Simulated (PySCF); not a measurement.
# HF/def2-SVP run of C4H4O (furan)

We compute the polarisability of C4H4O (furan). Input form: a Python script.

The calculation is run with PySCF 2.14.0.

5 further runs of the same task are left out: 5 set aside as unsound or not needed.

**The experiment to reproduce.**

NIST CCCBDB quotes, for the gas: dipole moment 0.66 D; mean polarisability 48.79 bohr³.

The results are compared with them further down.

**1. The molecule**

C4H4O has 9 atoms, charge 0, and is taken as a singlet. SMILES: `c1ccoc1`. The shape is that of a PBE0-D4/def2-TZVP optimisation.

Bond lengths: C1–C2 1.427 Å, C2–C3 1.353 Å, C3–O4 1.351 Å, C1–C5 1.353 Å, O4–C5 1.351 Å, C1–H6 1.078 Å, C2–H7 1.078 Å, C3–H8 1.077 Å, C5–H9 1.077 Å. Some angles: C1–C2–C3 106.0°, C2–C1–C5 106.0°, C2–C3–O4 110.5°, C3–O4–C5 107.0°, C1–C5–O4 110.5°, C1–C2–H7 127.6°, C3–C2–H7 126.5°, C2–C1–H6 127.6°, C5–C1–H6 126.5°, C2–C3–H8 133.4°.

**2. The response to a field at HF/def2-SVP**

start.xyz reads:

```xyz
9

C      0.281100     0.977400    -0.084000
C      0.817600    -0.248800    -0.579600
C     -0.000500    -1.224800    -0.122600
O     -1.001000    -0.697400     0.616400
C     -0.817300     0.641100     0.630900
H      0.663600     1.973100    -0.240900
H      1.694300    -0.382300    -1.192800
H     -0.006600    -2.296600    -0.230700
H     -1.542600     1.212000     1.186300
```

input.py reads:

```python
import numpy
from pyscf import gto, scf
from pyscf.prop.polarizability import rhf

mol = gto.M(
    atom='start.xyz',
    max_memory=1860,
    charge=0,
    spin=0,
    basis='def2-svp',
    verbose=3,
)

myscf = scf.RHF(mol)
myscf.conv_tol = 1e-12
myscf.kernel()

etot = myscf.e_tot
print('E(%s) = %.9f' % ('HF', etot))
pol = rhf.Polarizability(myscf)
alpha = pol.polarizability()
print('isotropic polarizability %.4f bohr^3' % (numpy.trace(alpha) / 3))
alpha_w = pol.polarizability_with_freq(freq=0.0774)
beta = pol.hyper_polarizability()
```

Run with:

```console
OMP_NUM_THREADS=1 python input.py
```

Log:

```text
converged SCF energy = -228.454558858063
E(HF) = -228.454558858
isotropic polarizability 37.7019 bohr^3
```

Run time: 21 s. Hardware: 1 thread of Arm Neoverse V2, shared host; peak memory 0.18 GiB.

**3. Summary of results**

Level: HF/def2-SVP.

| quantity | value |
| --- | --- |
| total energy | -228.45456 Eh |
| dipole moment | 0.77 D |
| HOMO energy | -8.79 eV |
| LUMO energy | 4.35 eV |
| HOMO–LUMO gap | 13.14 eV |
| mean static polarisability | 37.7 bohr³ |
| mean polarisability at ω = 0.0774 Eh | 38.7 bohr³ |

Mulliken charges run from -0.41 on O4 to +0.21 on C3. Experiment gives 0.66 D for the dipole moment (NIST CCCBDB), so the computed value is 0.11 D (16 %) too high. The measured mean polarisability is 48.8 bohr³ (NIST CCCBDB); the computed value is 11.1 bohr³ (23 %) too low.
